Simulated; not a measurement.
System: chalcopyrite AgGaSe2. Method: r²SCAN+rVV10 (PAW).

Settings: plane-wave cutoff 560 eV, 8×8×8 k mesh, Fermi–Dirac smearing 0.01 eV, no spin polarisation, scalar-relativistic PAW data made under PBE.

Shape and atoms are relaxed at each volume.

The direct gap at Γ against volume; x = 100 ln(V/24.471 Å³). One gap is withheld.

```
V (Å³/atom)      x  gap (eV)
-----------  -----  --------
23.492       -4.08         ?
23.982       -2.02     0.904
24.471        0.00     0.845
24.961        1.98     0.791
25.450        3.92     0.739
```

Q: Fit a straight line to the rows shown, give the volume deformation potential and predict the withheld gap.

A: Means of the 4 rows: x̄ = 0.970, ȳ = 0.8197 eV. Σ(x − x̄)(y − ȳ) = -0.5437 and Σ(x − x̄)² = 19.604, so the slope is -0.0277 eV per unit of x, and dE_g/d ln V = -2.8 eV. At x = -4.08: 0.8197 + (-0.0277) × (-4.08 − (0.970)) = 0.960 eV. The run gives 0.968 eV, 0.008 eV above the line, as the curve bends the same way over all rows.

Measured, for comparison: band gap 1.83 eV (temperature not stated, not corrected to a static lattice, direct or pseudo-direct at Γ; as tabulated in Ghosh et al. (2024), arXiv:2401.16805).

Spin–orbit coupling is not included.
